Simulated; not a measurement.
A calculation on tetradymite Bi2Te3 returned lattice constant a 4.401 Å, lattice parameter c 31.623 Å.

For reference: lattice constant a 4.386 Å (measured, temperature not stated, not corrected to a static lattice; as tabulated in Luo et al. (2012), arXiv:1308.1523); lattice parameter c 30.497 Å (measured, temperature not stated, not corrected to a static lattice; as tabulated in Luo et al. (2012), arXiv:1308.1523).

**Question.** Which level of theory produced these numbers?
(A) r²SCAN-D4
(B) PBE-D4
(C) PBE0
(D) LDA

**Answer.** A, r²SCAN-D4

The others give: PBE0 4.390 Å, 32.544 Å; PBE-D4 4.385 Å, 30.303 Å; LDA 4.353 Å, 29.881 Å.

Unless a cell is named, each level is at its own relaxed cell (LDA 32.68, PBE-D4 33.64, PBE0 36.20, r²SCAN-D4 35.37 Å³/atom).

Caveats: LDA has no dispersion term either, though it tends to give short spacings of layers, chains or molecules (LDA); the cell comes from a level without a dispersion term, which matters for the spacing of layers, chains or molecules (PBE0). The program's density-functional and Hartree–Fock values are scalar-relativistic unless marked +SOC, with PAW data made under PBE.
